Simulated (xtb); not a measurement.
xtb input (GFN-FF):

```bash
xtb mol.xyz --gfnff --opt tight --chrg 0 --uhf 0
```
mol.xyz:
```
5

C      0.00394345     0.00524516     0.76725426
Cl    -0.01752138     1.48253369    -0.22626440
Cl     0.01529894    -1.48548974    -0.20614288
H     -0.89039947    -0.00050138     1.37837936
H      0.90452024     0.01928333     1.36901878
```

Output:

```
-----------------------------------------------------------
     |                   =====================                   |
     |                           x T B                           |
     |                   =====================                   |
     |                         S. Grimme                         |
     |          Mulliken Center for Theoretical Chemistry        |
     |                    University of Bonn                     |
      -----------------------------------------------------------

   xtb is free software: you can redistribute it and/or modify it under
   the terms of the GNU Lesser General Public License as published by
   the Free Software Foundation, either version 3 of the License, or
   (at your option) any later version.

   xtb is distributed in the hope that it will be useful,
   but WITHOUT ANY WARRANTY; without even the implied warranty of
   MERCHANTABILITY or FITNESS FOR A PARTICULAR PURPOSE.  See the
   GNU Lesser General Public License for more details.

   Cite this work as:
   * C. Bannwarth, E. Caldeweyher, S. Ehlert, A. Hansen, P. Pracht,
     J. Seibert, S. Spicher, S. Grimme, WIREs Comput. Mol. Sci., 2020, 11,
     e01493. DOI: 10.1002/wcms.1493

   for GFN2-xTB:
   * C. Bannwarth, S. Ehlert and S. Grimme., J. Chem. Theory Comput., 2019,
     15, 1652-1671. DOI: 10.1021/acs.jctc.8b01176
   for GFN1-xTB:
   * S. Grimme, C. Bannwarth, P. Shushkov, J. Chem. Theory Comput., 2017,
     13, 1989-2009. DOI: 10.1021/acs.jctc.7b00118
   for GFN0-xTB:
   * P. Pracht, E. Caldeweyher, S. Ehlert, S. Grimme, ChemRxiv, 2019, preprint.
     DOI: 10.26434/chemrxiv.8326202.v1
   for GFN-FF:
   * S. Spicher and S. Grimme, Angew. Chem. Int. Ed., 2020, 59, 15665-15673.
     DOI: 10.1002/anie.202004239

   for ALPB and GBSA implicit solvation:
   * S. Ehlert, M. Stahn, S. Spicher, S. Grimme, J. Chem. Theory Comput.,
     2021, 17, 4250-4261. DOI: 10.1021/acs.jctc.1c00471

   for ddCOSMO and CPCM-X implicit solvation:
   * M. Stahn, S. Ehlert, S. Grimme, J. Phys. Chem. A,
     2023, XX, XXXX-XXXX. DOI: 10.1021/acs.jpca.3c04382

   for DFT-D4:
   * E. Caldeweyher, C. Bannwarth and S. Grimme, J. Chem. Phys., 2017,
     147, 034112. DOI: 10.1063/1.4993215
   * E. Caldeweyher, S. Ehlert, A. Hansen, H. Neugebauer, S. Spicher,
     C. Bannwarth and S. Grimme, J. Chem. Phys., 2019, 150, 154122.
     DOI: 10.1063/1.5090222
   * E. Caldeweyher, J.-M. Mewes, S. Ehlert and S. Grimme, Phys. Chem. Chem. Phys.
     2020, 22, 8499-8512. DOI: 10.1039/D0CP00502A

   for sTDA-xTB:
   * S. Grimme and C. Bannwarth, J. Chem. Phys., 2016, 145, 054103.
     DOI: 10.1063/1.4959605

   in the mass-spec context:
   * V. Asgeirsson, C. Bauer and S. Grimme, Chem. Sci., 2017, 8, 4879.
[...]
------------------------------------------------------------------------
 total energy gain   :        -0.0010756 Eh       -0.6749 kcal/mol
 total RMSD          :         0.0655603 a0        0.0347 Å
 total power (kW/mol):        -0.4706505 (step)-2181.8228 (real)
------------------------------------------------------------------------

 ANCopt (total)                0 d,  0 h,  0 min,  0.001 sec
 optimizer setup                ...        0 min,  0.000 sec (  7.191%)
 model hessian                  ...        0 min,  0.000 sec (  9.032%)
 ANC generation                 ...        0 min,  0.000 sec (  8.759%)
 coordinate transformation      ...        0 min,  0.000 sec (  2.373%)
 single point calculation       ...        0 min,  0.000 sec ( 18.974%)
 optimization log               ...        0 min,  0.000 sec ( 14.415%)
 hessian update                 ...        0 min,  0.000 sec (  1.229%)
 rational function              ...        0 min,  0.000 sec ( 19.402%)

================
 final structure:
================
5
 xtb: 6.7.1 (edcfbbe)
C            0.00391540726182        0.00520786054306        0.76179855984705
Cl          -0.01709724992181        1.43601599922633       -0.24325716733702
Cl           0.01469690303749       -1.43920868455426       -0.22376477180289
H           -0.87847087963241       -0.00023406429316        1.39835286933307
H            0.89279759925491        0.01928994907803        1.38911562995979

 Bond Distances (Angstroems)
 ---------------------------
C1-Cl2=1.7487        C1-Cl3=1.7487        C1-H4=1.0880         C1-H5=1.0880         Cl2-C1=1.7487        Cl3-C1=1.7487
H4-C1=1.0880         H5-C1=1.0880
 C  H  Rav=1.0880 sigma=0.0000  Rmin=1.0880  Rmax=1.0880     2
 Cl C  Rav=1.7487 sigma=0.0000  Rmin=1.7487  Rmax=1.7487     2

 selected bond angles (degree)
 --------------------
Cl3-C1-Cl2=110.61              H4-C1-Cl2=109.31               H4-C1-Cl3=109.31               H5-C1-Cl2=109.31
H5-C1-Cl3=109.31               H5-C1-H4=108.98

 selected dihedral angles (degree)
 ---------------------------------

           -------------------------------------------------
          |                Final Singlepoint                |
           -------------------------------------------------
         :::::::::::::::::::::::::::::::::::::::::::::::::::::
         ::                     SUMMARY                     ::
         :::::::::::::::::::::::::::::::::::::::::::::::::::::
         :: total energy              -0.480828207819 Eh    ::
         :: gradient norm              0.000116496763 Eh/a0 ::
         ::.................................................::
         :: bond energy               -0.491698198784 Eh    ::
         :: angle energy               0.000059291244 Eh    ::
         :: torsion energy             0.000000000000 Eh    ::
         :: repulsion energy           0.019343575063 Eh    ::
         :: electrostat energy        -0.006639711805 Eh    ::
         :: dispersion energy         -0.001893163538 Eh    ::
         :: HB energy                  0.000000000000 Eh    ::
         :: XB energy                  0.000000000000 Eh    ::
         :: bonded atm energy          0.000000000000 Eh    ::
         :: external energy            0.000000000000 Eh    ::
         :: add. restraining           0.000000000000 Eh    ::
         :: total charge               0.000000000000 e     ::
         :::::::::::::::::::::::::::::::::::::::::::::::::::::

           -------------------------------------------------
          |                Property Printout                |
           -------------------------------------------------

molecular dipole:
                 x           y           z       tot (Debye)
 q only:        0.003       0.004       0.516       1.313
           -------------------------------------------------
          |                Geometry Summary                 |
           -------------------------------------------------

      molecular mass/u    :       84.9324926
   center of mass at/Å    :       -0.0002782      -0.0003701      -0.0541364
  moments of inertia/u·Å² :        0.1608596E+02   0.1481493E+03   0.1610725E+03
rotational constants/cm⁻¹ :        0.1047972E+01   0.1137881E+00   0.1046587E+00

 * 4 selected distances

     #   Z          #   Z                                           value/Å
     1   6 C        2  17 Cl                                      1.7486541
     1   6 C        3  17 Cl                                      1.7486541 (max)
     1   6 C        4   1 H                                       1.0880426 (min)
     1   6 C        5   1 H                                       1.0880426

 * 2 distinct bonds (by element types)

   Z      Z             #   av. dist./Å        max./Å        min./Å
   1 H    6 C           2     1.0880426     1.0880426     1.0880426
   6 C   17 Cl          2     1.7486541     1.7486541     1.7486541

optimized geometry written to: xtbopt.xyz

           -------------------------------------------------
          | TOTAL ENERGY               -0.480828207819 Eh   |
          | GRADIENT NORM               0.000116496763 Eh/α |
           -------------------------------------------------
########################################################################
[WARNING] Runtime exception occurred
-1- gfnff_setup: Could not read topology file.
########################################################################

------------------------------------------------------------------------
Note: The following floating-point exceptions are signalling: IEEE_UNDERFLOW_FLAG IEEE_DENORMAL
normal termination of xtb
------------------------------------------------------------------------
 total:
 SCF:
 ANC optimizer:
```
